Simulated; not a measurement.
Zinc-blende AlAs was calculated with r²SCAN (plane waves, PAW).

Total energies, extrapolated to zero smearing (they compare only within this program, potentials and cutoff):

```tsv
system	energy (eV/atom)
zinc-blende AlAs, relaxed	-2703.1224
fcc Al	-540.4103
rhombohedral A7 As	-4864.5840
```

Question: Work out the enthalpy of formation per atom.

Answer: ΔH_f ≈ ΔE = -2703.1224 − [1 × (-540.4103) + 1 × (-4864.5840)]/2 = -0.625 eV/atom (0 K, no vibrations). The reference value is -0.61 eV/atom (measured, 298 K, not corrected to a static lattice; as tabulated in Zhang et al. (2018), doi:10.1038/s41524-018-0065-z), a difference of -0.015 eV/atom.

The PAW data were made under PBE.

Note: an element that serves as reference has a cell well above its measured volume.
